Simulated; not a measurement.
# Al2H3 (doublet): inputs that go wrong

3 inputs are run for Al2H3 (doublet) as typed; the log has to tell whether the result can be used and what must change.

The runs use an electronic-structure code, Gaussian basis; the settings change from run to run.

24 further runs of the same task are left out: 2 for a known fault of the program, 8 that didn't finish, 14 set aside as unsound or not needed.

### Step 1. The geometry

The geometry is a PBE0/def2-TZVP stationary point (not a proven minimum).

5 atoms, charge 0, spin multiplicity 2.

Atoms are counted from 1 here; the program's logs count them from 0.

Bond lengths: Al1–Al2 2.456 Å, Al1–H3 1.587 Å, Al1–H4 1.587 Å, Al2–H5 1.589 Å. Angles: Al2–Al1–H3 117.8°, Al2–Al1–H4 117.8°, H3–Al1–H4 124.5°, Al1–Al2–H5 180.0°.

### Step 2. Try 1

Contents of in.yaml:

```yaml
crystal:
  periodic: [false, false, false]
  atoms:
    - {symbol: Al, position_ang: [0.000000, 0.000000, 1.208018]}
    - {symbol: Al, position_ang: [0.000000, 0.000000, -1.247506]}
    - {symbol: H, position_ang: [0.000000, 1.404177, 1.946978]}
    - {symbol: H, position_ang: [0.000000, -1.404176, 1.946978]}
    - {symbol: H, position_ang: [0.000000, 0.000000, -2.836903]}
basis:
  gaussian: {orbitals: "6-31++G**"}
magnetization: {spin_polarized: false, initial_magnetization: 1}
correlation: {active_space: {window: {electrons: 3, orbitals: 3}, states: [{multiplicity: 2, irrep: T2g, weights: [1]}]}}
accuracy: high
```

Run with:

```sh
$ dft run in.yaml --threads 1 --pin off --events-out ev --progress --plain --max-ram 2393MiB
```

Log:

```text
Functional definition: HF
  name "HF"
  cite "Fock, Z. Phys. 61, 126 (1930) doi:10.1007/BF01340294"
  parent pbe
  exchange = exact_x
  correlation = 0
1175 factors; integrals over basis functions are off by at most 3.8e-9 eV
mean field evaluation 1: about -13209.7457 eV, gradient 1.0e1 eV
mean field evaluation 2: about -13209.7787 eV, gradient 1.1e1 eV
mean field evaluation 4: about -13210.7767 eV, gradient 8.4e-1 eV
mean field evaluation 8: about -13210.7953 eV, gradient 1.7e-1 eV
mean field evaluation 16: about -13210.7963 eV, gradient 2.3e-8 eV
mean field evaluation 32: about -13210.4720 eV, gradient 8.4e-1 eV
mean field -13210.79631599 eV, -485.4878100131 hartree, gradient 2.3e-8 eV, S^2 0.750000; 6 other end points of the search recorded, 0 dependent functions left out
reference -13210.79631599 eV, -485.4878100131 hartree; 15, 14 occupied and 49, 50 virtual orbitals, 1175 factors
Error: the irrep T2g is not accepted for these orbitals, which take A1, B1, B2, A2, or 1 to 4
```

Run time: 1.4 s. Hardware: 1 thread of Arm Neoverse V2, shared host.

**Diagnosis.** The run stopped with an error. The symmetry label isn't in the molecule's group. Fix: name an irrep that the log lists.

### Step 3. Try 2

Contents of in.yaml:

```yaml
crystal:
  periodic: [false, false, false]
  atoms:
    - {symbol: Al, position_ang: [0.000000, 0.000000, 1.208018]}
    - {symbol: Al, position_ang: [0.000000, 0.000000, -1.247506]}
    - {symbol: H, position_ang: [0.000000, 1.404177, 1.946978]}
    - {symbol: H, position_ang: [0.000000, -1.404176, 1.946978]}
    - {symbol: H, position_ang: [0.000000, 0.000000, -2.836903]}
basis:
  gaussian: {orbitals: STO-3G}
magnetization: {spin_polarized: false, initial_magnetization: 1}
correlation: {method: sc_nevpt2, electrons: valence, active_space: {window: {electrons: 3, orbitals: 3}, places: [1, 2]}}
accuracy: high
```

The command is unchanged.

Log:

```text
Error: invalid value for `correlation.active_space`: name one of window, places and ras
```

It took 0.03 s on 1 thread of Arm Neoverse V2, shared host.

What is wrong: The run was refused. The active space is defined twice. To mend it, keep one definition.

### Step 4. Try 3

Contents of in.yaml:

```yaml
crystal:
  periodic: [false, false, false]
  atoms:
    - {symbol: Al, position_ang: [0.000000, 0.000000, 1.208018]}
    - {symbol: Al, position_ang: [0.000000, 0.000000, -1.247506]}
    - {symbol: H, position_ang: [0.000000, 1.404177, 1.946978]}
    - {symbol: H, position_ang: [0.000000, -1.404176, 1.946978]}
    - {symbol: H, position_ang: [0.000000, 0.000000, -2.836903]}
basis:
  gaussian: {orbitals: cc-pVDZ}
magnetization: {spin_polarized: false, initial_magnetization: 1}
correlation: {method: sc_nevpt2, electrons: outside_noble_gas, active_space: {window: {electrons: 3, orbitals: 3}, places: [1, 2]}}
```

The command is unchanged.

Log:

```text
Error: invalid value for `correlation.active_space`: name one of window, places and ras
```

Run time: 0.03 s. Hardware: 1 thread of Arm Neoverse V2, shared host.

What is wrong: The run was refused. The active space is defined twice. Fix: keep one definition.

### Step 5. Summary

| try | level | ended | cause | time |
| --- | --- | --- | --- | --- |
| 1 | CASSCF(3,3)/6-31++G** | stopped by an error | the symmetry label isn't in the molecule's group | 1.4 s |
| 2 | NEVPT2(3,3)/STO-3G | refused | the active space is defined twice | 0.03 s |
| 3 | NEVPT2(3,3)/cc-pVDZ | refused | the active space is defined twice | 0.03 s |

1 stopped by an error, 2 refused.
